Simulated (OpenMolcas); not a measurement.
# HF/def2-TZVP run of CHFO (formyl fluoride)

What is the energy change on altering one bond length of CHFO (formyl fluoride) at HF/def2-TZVP? 

The results are computed with OpenMolcas 26.06.

8 further runs of the same task are left out: 8 set aside as unsound or not needed.

**The experiment to reproduce.**

From NIST CCCBDB, for the gas: dipole moment 2.02 D.

The results are compared with them further down.

**1. The structure to begin with**

The species is CHFO (4 atoms), meant as a singlet with charge 0. As SMILES, `O=CF`. The coordinates come from a PBE0-D4/def2-TZVP relaxation.

Bond lengths: O1–C2 1.174 Å, C2–F3 1.336 Å, C2–H4 1.097 Å. Angles: O1–C2–F3 122.9°, O1–C2–H4 127.8°, F3–C2–H4 109.3°.

**2. Energy and gradient at HF/def2-TZVP**

The input, job.input:

```
* CHFO Hartree-Fock
&GATEWAY
BasLib = $CurrDir
Coord
4
angstrom
O       -0.889340       0.201180       0.827740
C       -0.046400       0.067520       0.021620
F        0.585200      -1.091810      -0.181820
H        0.350540       0.823120      -0.667550
Basis = def2-TZVP
Group = NoSym
&SEWARD
&SCF
Thresholds = 1e-06 0.001 0.001 0.01
PrOrbitals = 0
&ALASKA
```

The basis set def2-TZVP is read from a file made from the Basis Set Exchange's data (not shown).

Launch:

```bash
export MOLCAS_MEM=1860
pymolcas job.input > job.log
```

Output:

```text
--- Start Module: gateway ---
[...]
--- Stop Module: gateway /rc=_RC_ALL_IS_WELL_ ---
[...]
      Basis functions           99
[...]
--- Start Module: scf ---
[...]
       Convergence after   9 Iterations
[...]
::    Total SCF energy                               -212.8435517420
[...]
      Total spin, S                                     0.0000000000
[...]
      Total electronic charge=   24.000000
      Total            charge=   -0.000000
[...]
      Dipole Moment (debye):
      Origin of the operator (angstrom)=   -0.0690   -0.3309    0.1952
                   X=  1.2499E+00               Y=  1.2079E+00               Z= -1.7271E+00           Total=  2.4503E+00
      Quadrupole Moment (debye*angstrom):
[...]
--- Stop Module: scf /rc=_RC_ALL_IS_WELL_ ---
[...]
--- Start Module: alaska ---
[...]
 *              Molecular gradients               *
 **************************************************
  Irreducible representation: a
 ------------------------------------------------------------------------------------------
                              X                       Y                       Z
 ------------------------------------------------------------------------------------------
  O1               -3.07121612821337E-02    5.97980371796103E-03    2.89505975233357E-02
  C2                1.29402838830144E-02    8.62989441779405E-03   -1.64140046257772E-02
  F3                1.31552930580341E-02   -2.14495649165407E-02   -5.25774584095684E-03
  H4                4.61658434116829E-03    6.83986678079007E-03   -7.27884705655057E-03
 ------------------------------------------------------------------------------------------
--- Stop Module: alaska /rc=_RC_ALL_IS_WELL_ ---
[...]
```

It took 9.6 s on 1 thread of Arm Neoverse V1, shared host; peak memory 0.55 GiB.

**3. The distorted shape at the same level**

The input, job.input:

```
>>> EXPORT MOLCAS_PRINT=2

&GATEWAY
  BasLib
  $CurrDir
  Coord
  4
  angstrom
  O       -1.205142       0.780849       0.929461
  C       -0.362202       0.647189       0.123341
  F        0.585200      -1.091810      -0.181820
  H        0.034738       1.402789      -0.565829
  Basis
  def2-TZVP
  Group
  NoSym

&SEWARD

&SCF
  Thresholds
  1e-06 0.001 0.001 0.01
  PrOrbitals
  0

&ALASKA
```

The basis set def2-TZVP is read from a file made from the Basis Set Exchange's data (not shown).

Launch:

```bash
export MOLCAS_MEM=1860
pymolcas job.input > job.log
```

Output:

```text
--- Start Module: gateway ---
[...]
--- Stop Module: gateway /rc=_RC_ALL_IS_WELL_ ---
[...]
      Basis functions           99
[...]
--- Start Module: scf ---
[...]
       Convergence after  10 Iterations
[...]
::    Total SCF energy                               -212.7191791076
[...]
      Total spin, S                                     0.0000000000
[...]
      Total electronic charge=   24.000000
      Total            charge=   -0.000000
[...]
      Dipole Moment (debye):
      Origin of the operator (angstrom)=   -0.2598    0.0193    0.2567
                   X= -1.0171E+00               Y=  4.8717E+00               Z= -8.0875E-01           Total=  5.0421E+00
      Quadrupole Moment (debye*angstrom):
[...]
--- Stop Module: scf /rc=_RC_ALL_IS_WELL_ ---
[...]
--- Start Module: alaska ---
[...]
 *              Molecular gradients               *
 **************************************************
  Irreducible representation: a
 ------------------------------------------------------------------------------------------
                              X                       Y                       Z
 ------------------------------------------------------------------------------------------
  O1               -1.00764210519374E-01    3.95475606915561E-02    8.74486054248393E-02
  C2                6.88829807984561E-02    1.80990499486778E-02   -7.68491676836476E-02
  F3                4.58254967267884E-02   -8.62324940649000E-02   -1.39596726003426E-02
  H4               -1.39442670059604E-02    2.85858834246704E-02    3.36023485908754E-03
 ------------------------------------------------------------------------------------------
--- Stop Module: alaska /rc=_RC_ALL_IS_WELL_ ---
[...]
```

It took 9.3 s on 1 thread of Arm Neoverse V1, shared host; peak memory 0.55 GiB.

**4. What came out**

At HF/def2-TZVP:

| quantity | value |
| --- | --- |
| first shape: total energy | -212.84355 Eh |
| first shape: dipole moment | 2.45 D |
| first shape: HOMO energy | -13.96 eV |
| first shape: LUMO energy | 3.50 eV |
| first shape: HOMO–LUMO gap | 17.47 eV |
| first shape: largest force on an atom | 2.192 eV/Å |
| distorted shape: total energy | -212.71918 Eh |
| distorted shape: dipole moment | 5.04 D |
| distorted shape: HOMO energy | -13.34 eV |
| distorted shape: LUMO energy | 0.97 eV |
| distorted shape: HOMO–LUMO gap | 14.30 eV |
| distorted shape: largest force on an atom | 7.156 eV/Å |
| energy change with the C2–F3 bond stretched from 1.336 to 2.004 Å | 3.384 eV |

What this shows: With the C2–F3 bond stretched from 1.336 to 2.004 Å the energy rises by 3.38 eV (327 kJ/mol). The first shape isn't relaxed at this level, so the change isn't measured from a minimum. The largest force (first shape) is 2.19 eV/Å: the shape isn't a stationary point for this species at this level. Experiment gives 2.02 D for the dipole moment (NIST CCCBDB), so the computed value is 0.43 D (21 %) too high. Mulliken charges (distorted shape) run from -0.56 on F3 to +0.49 on C2; they depend strongly on the basis.
